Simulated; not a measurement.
# SiCF+ (triplet): correlated methods under varied settings

Aim: run SiCF+ (triplet) at one geometry under a spread of methods and options, and see what each costs and gives.

Program: an electronic-structure code, Gaussian basis. Level of theory: the settings change from run to run. These are calculated values, not measurements.

28 further runs of the same task are left out: 8 for a known fault of the program, 11 that didn't finish, 9 set aside as unsound or not needed.

### 1 What is computed

The geometry is a PBE0/def2-TZVP stationary point (not a proven minimum) of the parent state, kept for this charge and spin.

3 atoms, charge 1, spin multiplicity 3.

Atoms are counted from 1 here; the program's logs count them from 0.

Bond lengths: C1–Si2 1.730 Å, Si2–F3 1.588 Å. Angles: C1–Si2–F3 180.0°.

### 2 NEVPT2(4,4)/cc-pVDZ

in.yaml

```yaml
crystal:
  periodic: [false, false, false]
  atoms:
    - {symbol: C, position_ang: [0.000000, 0.000000, 1.682800]}
    - {symbol: Si, position_ang: [0.000000, 0.000000, -0.047400]}
    - {symbol: F, position_ang: [0.000000, 0.000000, -1.635400]}
basis:
  gaussian: {orbitals: cc-pVDZ}
total_charge: 1
magnetization: {spin_polarized: false, initial_magnetization: 2}
correlation: {method: sc_nevpt2, electrons: outside_noble_gas, active_space: {window: {electrons: 4, orbitals: 4}}}
```

The run is started by

```sh
dft run in.yaml --threads 1 --pin off --events-out ev --progress --plain --max-ram 2393MiB
```

What it wrote:

```text
Functional definition: HF
  name "HF"
  cite "Fock, Z. Phys. 61, 126 (1930) doi:10.1007/BF01340294"
  parent pbe
  exchange = exact_x
  correlation = 0
447 factors; integrals over basis functions are off by at most 8.7e-4 eV
mean field evaluation 1: about -11579.6588 eV, gradient 5.4e1 eV
mean field evaluation 2: about -11579.6628 eV, gradient 5.4e1 eV
mean field evaluation 4: about -11585.1666 eV, gradient 2.4e0 eV
mean field evaluation 8: about -11585.2047 eV, gradient 1.8e-1 eV
mean field evaluation 16: about -11584.1632 eV, gradient 6.9e0 eV
mean field evaluation 32: about -11582.5203 eV, gradient 9.7e-1 eV
mean field -11585.20571997 eV, -425.7484574744 hartree, gradient 4.0e-6 eV, S^2 2.000000; 5 other end points of the search recorded, 0 dependent functions left out
reference -11585.20571997 eV, -425.7484574744 hartree; 15, 13 occupied and 31, 33 virtual orbitals, 447 factors
state -11585.89286956 eV, -425.7737097561 hartree
state -11585.89286956 eV, -425.7737097561 hartree; corrected -11594.72845554 eV, -426.0984115519 hartree
Total energy: -11594.72845554 eV, -426.0984115519 hartree
```

It took 2 s on 1 thread of Arm Neoverse V2, shared host.

From the report: 36 determinants; active occupations 1.90, 1.00, 1.00, 0.10.

### 3 BCCD(T) on UHF/cc-pVDZ

in.yaml

```yaml
crystal:
  periodic: [false, false, false]
  atoms:
    - {symbol: C, position_ang: [0.000000, 0.000000, 1.682800]}
    - {symbol: Si, position_ang: [0.000000, 0.000000, -0.047400]}
    - {symbol: F, position_ang: [0.000000, 0.000000, -1.635400]}
basis:
  gaussian: {orbitals: cc-pVDZ}
total_charge: 1
magnetization: {spin_polarized: true, initial_magnetization: 2}
correlation: {method: bccd_t, electrons: outside_noble_gas}
scf: {omitted_lower_state_checks: [cluster_reference]}
```

Same command.

What it wrote:

```text
Functional definition: HF
  name "HF"
  cite "Fock, Z. Phys. 61, 126 (1930) doi:10.1007/BF01340294"
  parent pbe
  exchange = exact_x
  correlation = 0
these checks for a lower state are left out or cut short: cluster_reference
447 factors; integrals over basis functions are off by at most 8.7e-4 eV
mean field evaluation 1: about -11579.8749 eV, gradient 3.8e1 eV
mean field evaluation 2: about -11579.8790 eV, gradient 3.8e1 eV
mean field evaluation 4: about -11585.2404 eV, gradient 2.0e0 eV
mean field evaluation 8: about -11585.2964 eV, gradient 2.7e-1 eV
mean field evaluation 16: about -11585.3339 eV, gradient 4.5e-3 eV
mean field evaluation 32: about -11584.3645 eV, gradient 3.7e-2 eV
mean field evaluation 64: about -11585.2536 eV, gradient 1.7e-1 eV
mean field evaluation 96: about -11583.7940 eV, gradient 1.1e1 eV
mean field evaluation 128: about -11585.2917 eV, gradient 8.4e-1 eV
mean field evaluation 160: about -11584.0909 eV, gradient 3.7e0 eV
mean field evaluation 192: about -11585.2185 eV, gradient 2.2e0 eV
mean field -11585.33389554 eV, -425.7531678399 hartree, gradient 4.2e-6 eV, S^2 2.145020; 16 other end points of the search recorded, 0 dependent functions left out
7 core orbitals not correlated: weight in the atoms' cores, before any rotation towards them, 1.000 or more for the frozen orbitals, at most 0.000 for the correlated occupied ones
reference -11585.33389554 eV, -425.7531678399 hartree; 8, 6 occupied and 31, 33 virtual orbitals, 447 factors
second order -9.21943900 eV of doubles, -0.00000000 eV of singles
cycle   1  -9.44189269 eV  change   -2.2e-1 eV  update   1.2e-1
cycle   2  -9.80625796 eV  change   -3.6e-1 eV  update   5.5e-2
cycle   3  -9.97645380 eV  change   -1.7e-1 eV  update   4.2e-2
cycle   4  -9.98434352 eV  change   -7.9e-3 eV  update   2.5e-2
cycle   5  -9.97571549 eV  change    8.6e-3 eV  update   1.7e-2
cycle   6  -9.99303424 eV  change   -1.7e-2 eV  update   1.1e-2
cycle   7  -9.98282067 eV  change    1.0e-2 eV  update   6.1e-3
cycle   8  -9.98474720 eV  change   -1.9e-3 eV  update   3.1e-3
cycle   9  -9.98424593 eV  change    5.0e-4 eV  update   1.6e-3
cycle  10  -9.98406508 eV  change    1.8e-4 eV  update   9.0e-4
cycle  11  -9.98380784 eV  change    2.6e-4 eV  update   5.1e-4
cycle  12  -9.98381256 eV  change   -4.7e-6 eV  update   2.8e-4
cycle  13  -9.98402696 eV  change   -2.1e-4 eV  update   1.5e-4
cycle  14  -9.98408338 eV  change   -5.6e-5 eV  update   7.2e-5
cycle  15  -9.98403288 eV  change    5.1e-5 eV  update   3.2e-5
cycle  16  -9.98401770 eV  change    1.5e-5 eV  update   1.6e-5
perturbative correction -0.44973164 eV, -0.0165273331 hartree
Total energy: -11595.76764489 eV, -426.1366010560 hartree
Checks for a lower state left out: cluster_reference
```

It took 3.2 s on 1 thread of Arm Neoverse V2, shared host.

From the report: ⟨S²⟩ of the determinant 2.145 (pure triplet: 2.00); correlation -10.4337 eV; largest double amplitude 0.11.

### 4 CASSCF(6,5)/STO-3G

in.yaml

```yaml
crystal:
  periodic: [false, false, false]
  atoms:
    - {symbol: C, position_ang: [0.000000, 0.000000, 1.682800]}
    - {symbol: Si, position_ang: [0.000000, 0.000000, -0.047400]}
    - {symbol: F, position_ang: [0.000000, 0.000000, -1.635400]}
basis:
  gaussian: {orbitals: STO-3G}
total_charge: 1
magnetization: {spin_polarized: false, initial_magnetization: 2}
correlation: {active_space: {window: {electrons: 6, orbitals: 5}}}
```

The command is unchanged.

What it wrote:

```text
Functional definition: HF
  name "HF"
  cite "Fock, Z. Phys. 61, 126 (1930) doi:10.1007/BF01340294"
  parent pbe
  exchange = exact_x
  correlation = 0
229 factors; integrals over basis functions are off by at most 2.7e-5 eV
mean field evaluation 1: about -11440.6377 eV, gradient 2.7e1 eV
mean field evaluation 2: about -11440.6744 eV, gradient 2.7e1 eV
mean field evaluation 4: about -11444.4965 eV, gradient 5.4e0 eV
mean field evaluation 8: about -11444.7350 eV, gradient 4.6e-2 eV
mean field evaluation 16: about -11441.0997 eV, gradient 9.1e-2 eV
mean field -11444.73332171 eV, -420.5861920541 hartree, gradient 1.6e-6 eV, S^2 2.000000; 2 other end points of the search recorded, 0 dependent functions left out
reference -11444.73332171 eV, -420.5861920541 hartree; 15, 13 occupied and 4, 6 virtual orbitals, 229 factors
state -11445.45104213 eV, -420.6125677928 hartree
Total energy: -11445.45104213 eV, -420.6125677928 hartree
```

It took 0.39 s on 1 thread of Arm Neoverse V2, shared host.

From the report: 100 determinants; active occupations 2.00, 1.92, 1.00, 1.00, 0.09.

### 5 NEVPT2(14,9)/STO-3G

Edit in.yaml of step 4 so:

```diff
@@ -10,2 +10,2 @@
 magnetization: {spin_polarized: false, initial_magnetization: 2}
-correlation: {active_space: {window: {electrons: 6, orbitals: 5}}}
+correlation: {method: sc_nevpt2, electrons: outside_noble_gas, active_space: {window: {electrons: 14, orbitals: 9}}}
```

The command is unchanged.

What it wrote:

```text
Functional definition: HF
  name "HF"
  cite "Fock, Z. Phys. 61, 126 (1930) doi:10.1007/BF01340294"
  parent pbe
  exchange = exact_x
  correlation = 0
229 factors; integrals over basis functions are off by at most 2.7e-5 eV
mean field evaluation 1: about -11440.6377 eV, gradient 2.7e1 eV
mean field evaluation 2: about -11440.6744 eV, gradient 2.7e1 eV
mean field evaluation 4: about -11444.4965 eV, gradient 5.4e0 eV
mean field evaluation 8: about -11444.7350 eV, gradient 4.6e-2 eV
mean field evaluation 16: about -11441.0997 eV, gradient 9.1e-2 eV
mean field -11444.73332171 eV, -420.5861920541 hartree, gradient 1.6e-6 eV, S^2 2.000000; 2 other end points of the search recorded, 0 dependent functions left out
reference -11444.73332171 eV, -420.5861920541 hartree; 15, 13 occupied and 4, 6 virtual orbitals, 229 factors
state -11445.63331950 eV, -420.6192663626 hartree
state -11445.63331950 eV, -420.6192663626 hartree; corrected -11447.76968221 eV, -420.6977762443 hartree
Total energy: -11447.76968221 eV, -420.6977762443 hartree
```

Wall time 0.66 s (1 thread of Arm Neoverse V2, shared host).

From the report: 296 determinants; active occupations 2.00, 2.00, 1.99, 1.99, 1.99, 1.94, 1.00, 1.00, 0.07.

### 6 BCCD(T) on UHF/cc-pVDZ

in.yaml

```yaml
crystal:
  periodic: [false, false, false]
  atoms:
    - {symbol: C, position_ang: [0.000000, 0.000000, 1.682800]}
    - {symbol: Si, position_ang: [0.000000, 0.000000, -0.047400]}
    - {symbol: F, position_ang: [0.000000, 0.000000, -1.635400]}
basis:
  gaussian: {orbitals: cc-pVDZ}
total_charge: 1
magnetization: {spin_polarized: true, initial_magnetization: 2}
correlation: {method: bccd_t, electrons: valence}
output: {forces: true}
```

Same command.

What it wrote:

```text
Functional definition: HF
  name "HF"
  cite "Fock, Z. Phys. 61, 126 (1930) doi:10.1007/BF01340294"
  parent pbe
  exchange = exact_x
  correlation = 0
447 factors; integrals over basis functions are off by at most 8.7e-4 eV
mean field evaluation 1: about -11579.8749 eV, gradient 3.8e1 eV
mean field evaluation 2: about -11579.8790 eV, gradient 3.8e1 eV
mean field evaluation 4: about -11585.2404 eV, gradient 2.0e0 eV
mean field evaluation 8: about -11585.2964 eV, gradient 2.7e-1 eV
mean field evaluation 16: about -11585.3339 eV, gradient 4.5e-3 eV
mean field evaluation 32: about -11585.3306 eV, gradient 1.7e-1 eV
mean field evaluation 64: about -11584.3648 eV, gradient 3.9e-4 eV
mean field evaluation 96: about -11585.2545 eV, gradient 1.7e-2 eV
mean field evaluation 128: about -11585.2647 eV, gradient 1.5e0 eV
mean field evaluation 160: about -11584.4255 eV, gradient 5.2e0 eV
mean field evaluation 192: about -11584.3549 eV, gradient 4.4e-1 eV
mean field evaluation 224: about -11585.3301 eV, gradient 4.3e-1 eV
mean field evaluation 256: about -11575.8524 eV, gradient 2.9e0 eV
mean field evaluation 288: about -11578.8241 eV, gradient 1.3e1 eV
mean field evaluation 320: about -11582.5786 eV, gradient 7.8e-3 eV
mean field evaluation 352: about -11581.2666 eV, gradient 7.6e-3 eV
mean field evaluation 384: about -11582.6962 eV, gradient 1.2e-2 eV
mean field evaluation 416: about -11580.1594 eV, gradient 1.1e1 eV
mean field evaluation 448: about -11582.6962 eV, gradient 1.1e-3 eV
mean field evaluation 480: about -11584.0477 eV, gradient 1.2e0 eV
mean field evaluation 512: about -11582.5786 eV, gradient 8.7e-4 eV
mean field evaluation 544: about -11577.7597 eV, gradient 7.1e-1 eV
mean field evaluation 576: about -11577.7003 eV, gradient 3.0e-1 eV
mean field evaluation 608: about -11584.7209 eV, gradient 1.7e0 eV
mean field evaluation 640: about -11585.2546 eV, gradient 1.4e-3 eV
mean field evaluation 672: about -11585.2546 eV, gradient 1.0e-3 eV
mean field evaluation 704: about -11585.2547 eV, gradient 5.9e-3 eV
mean field evaluation 736: about -11585.2543 eV, gradient 8.2e-2 eV
mean field evaluation 768: about -11585.2546 eV, gradient 8.8e-3 eV
mean field evaluation 800: about -11582.5757 eV, gradient 2.6e-1 eV
mean field evaluation 832: about -11582.6954 eV, gradient 1.3e-1 eV
mean field evaluation 864: about -11581.2665 eV, gradient 1.8e-2 eV
mean field evaluation 896: about -11581.2666 eV, gradient 4.3e-3 eV
mean field evaluation 928: about -11581.0279 eV, gradient 7.4e-3 eV
mean field evaluation 960: about -11585.3339 eV, gradient 1.0e-3 eV
mean field evaluation 992: about -11584.3647 eV, gradient 2.7e-2 eV
mean field evaluation 1024: about -11585.2546 eV, gradient 2.5e-3 eV
mean field evaluation 1056: about -11583.8377 eV, gradient 9.3e-1 eV
mean field evaluation 1088: about -11584.3535 eV, gradient 4.8e-1 eV
mean field evaluation 1120: about -11585.2546 eV, gradient 6.4e-4 eV
mean field evaluation 1152: about -11584.2774 eV, gradient 1.0e0 eV
mean field evaluation 1184: about -11582.5786 eV, gradient 3.2e-4 eV
mean field evaluation 1216: about -11581.2629 eV, gradient 1.8e-1 eV
mean field evaluation 1248: about -11581.2666 eV, gradient 2.5e-4 eV
mean field evaluation 1280: about -11582.6944 eV, gradient 1.9e-1 eV
mean field evaluation 1312: about -11581.2497 eV, gradient 3.7e-1 eV
mean field evaluation 1344: about -11581.2665 eV, gradient 3.4e-2 eV
mean field evaluation 1376: about -11580.7897 eV, gradient 2.7e0 eV
mean field evaluation 1408: about -11581.8562 eV, gradient 3.6e0 eV
mean field evaluation 1440: about -11585.2677 eV, gradient 8.5e-1 eV
mean field evaluation 1472: about -11582.6962 eV, gradient 8.2e-4 eV
mean field -11585.33389554 eV, -425.7531678399 hartree, gradient 4.2e-6 eV, S^2 2.145020; 20 other end points of the search recorded, 0 dependent functions left out
determinant -11585.33389554 eV, -425.7531678399 hartree, with singles and doubles -11595.33611534 eV, -426.1207426376 hartree
determinant -11585.25460708 eV, -425.7502540425 hartree, with singles and doubles -11595.35135286 eV, -426.1213026063 hartree
determinant -11584.36476213 eV, -425.7175528439 hartree, with singles and doubles -11593.90576450 eV, -426.0681782139 hartree
determinant -11582.69615616 eV, -425.6562327054 hartree, with singles and doubles -11592.46005991 eV, -426.0150495499 hartree
determinant -11582.57864752 eV, -425.6519143426 hartree, with singles and doubles -11591.95938980 eV, -425.9966502627 hartree
determinant -11581.26655322 eV, -425.6036957665 hartree, with singles and doubles -11590.84610139 eV, -425.9557376683 hartree
determinant -11585.33389554 eV, -425.7531678399 hartree, with singles and doubles -11595.35519046 eV, -426.1214436354 hartree
determinant -11585.25460708 eV, -425.7502540425 hartree, with singles and doubles -11595.37412895 eV, -426.1221396119 hartree
7 core orbitals not correlated: weight in the atoms' cores, before any rotation towards them, 1.000 or more for the frozen orbitals, at most 0.000 for the correlated occupied ones
reference -11585.33389554 eV, -425.7531678399 hartree; 8, 6 occupied and 31, 33 virtual orbitals, 447 factors
second order -9.21943900 eV of doubles, -0.00000000 eV of singles
cycle   1  -9.96993394 eV  change    5.1e-2 eV  update   3.1e-2
cycle   2  -9.99187357 eV  change   -2.2e-2 eV  update   1.2e-2
cycle   3  -9.98247554 eV  change    9.4e-3 eV  update   8.6e-3
cycle   4  -9.98265891 eV  change   -1.8e-4 eV  update   5.9e-3
cycle   5  -9.98311871 eV  change   -4.6e-4 eV  update   3.9e-3
cycle   6  -9.98562784 eV  change   -2.5e-3 eV  update   2.3e-3
cycle   7  -9.98413866 eV  change    1.5e-3 eV  update   1.2e-3
cycle   8  -9.98411146 eV  change    2.7e-5 eV  update   5.9e-4
cycle   9  -9.98404944 eV  change    6.2e-5 eV  update   3.1e-4
cycle  10  -9.98403693 eV  change    1.3e-5 eV  update   1.7e-4
cycle  11  -9.98404235 eV  change   -5.4e-6 eV  update   9.1e-5
cycle  12  -9.98403655 eV  change    5.8e-6 eV  update   5.1e-5
cycle  13  -9.98402137 eV  change    1.5e-5 eV  update   2.6e-5
cycle  14  -9.98401123 eV  change    1.0e-5 eV  update   1.3e-5
cycle  15  -9.98401699 eV  change   -5.8e-6 eV  update   5.2e-6
cycle  16  -9.98401535 eV  change    1.6e-6 eV  update   2.5e-6
cycle  17  -9.98401692 eV  change   -1.6e-6 eV  update   1.4e-6
cycle  18  -9.98401704 eV  change   -1.2e-7 eV  update   9.0e-7
cycle  19  -9.98401709 eV  change   -5.3e-8 eV  update   6.8e-7
cycle  20  -9.98401679 eV  change    3.0e-7 eV  update   5.0e-7
cycle  21  -9.98401688 eV  change   -9.2e-8 eV  update   3.3e-7
perturbative correction -0.44973249 eV, -0.0165273643 hartree
the calculation of the forces begins
Total energy: -11595.76764492 eV, -426.1366010572 hartree
Atom 0 at     0.000000     0.000000     1.682800 Å, force     0.000000    -0.000000     3.988989 eV/Å
Atom 1 at     0.000000     0.000000    -0.047400 Å, force    -0.000000     0.000000    -3.450411 eV/Å
Atom 2 at     0.000000     0.000000    -1.635400 Å, force     0.000000     0.000000    -0.538577 eV/Å
Dipole moment:     0.000000    -0.000000     0.313036 e Å
```

Wall time 16 s (1 thread of Arm Neoverse V2, shared host).

From the report: ⟨S²⟩ of the determinant 2.145 (pure triplet: 2.00); correlation -10.4337 eV; largest double amplitude 0.11.

### 7 The runs in one table

Where basis and cores are those of an earlier RCCSDT(Q)/cc-pVDZ run (-11595.8634 eV), and the state is the same kind, the miss against it is given.

| level | correlated | functions | energy (eV) | from RCCSDT(Q) (meV) | time |
| --- | --- | --- | --- | --- | --- |
| NEVPT2(4,4)/cc-pVDZ | outside noble gas | 46 | -11594.7285 | 1135.0 | 2 s |
| BCCD(T) on UHF/cc-pVDZ | outside noble gas | 46 | -11595.7676 | 95.8 | 3.2 s |
| CASSCF(6,5)/STO-3G |  | 19 | -11445.4510 |  | 0.39 s |
| NEVPT2(14,9)/STO-3G | outside noble gas | 19 | -11447.7697 |  | 0.66 s |
| BCCD(T) on UHF/cc-pVDZ | valence | 46 | -11595.7676 | 95.8 | 16 s |

### 8 Results

| quantity | value |
| --- | --- |
| runs | 5 |
| quickest | CASSCF(6,5)/STO-3G, 0.39 s |
| slowest | BCCD(T) on UHF/cc-pVDZ, 16 s |

**Reading.** Total energies in different bases, with other cores or another treatment of relativity can't be set against each other. BCCD(T) on UHF/cc-pVDZ took 41 times as long as CASSCF(6,5)/STO-3G; the jobs differ in more than the method. Among the correlated runs with a miss given, it spans +96 to +1135 meV.
